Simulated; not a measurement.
MgSe (rock salt, Fm-3m), plane-wave PAW LDA, all energies at zero smearing, with the estimated change up to a 700 eV cutoff added, with one set of potentials and settings (totals compare only within such a set). Cell of 2 atoms (1 Se, 1 Mg): -7287.449 eV.

```json
[
 {"element": "Se", "reference phase": "P3_121, 3 atoms in the cell", "E (eV/atom)": "-5383.2604"},
 {"element": "Mg", "reference phase": "P6_3/mmc, 2 atoms in the cell", "E (eV/atom)": "-1901.6031"}
]
```

Formation energy per atom, worked out: (-7287.449 − 1×(-5383.2604) − 1×(-1901.6031))/2 = -1.293 eV/atom (-125 kJ per mol of atoms), at 0 K, without zero-point energy or fitted corrections.

Measured, for comparison: ΔH_f (eV/atom) -1.52 [room temperature; 298 K; as given in Yubo Zhang, Daniil A. Kitchaev, Julia Yang et al., npj Computational Materials (2018), doi:10.1038/s41524-018-0065-z] against -1.29. The calculation is for a static lattice.

The LDA relaxation kept the symmetry of its start. The references are the lowest solids computed at this level, not always the standard phases.

Potentials: the later of the program's two PAW sets.
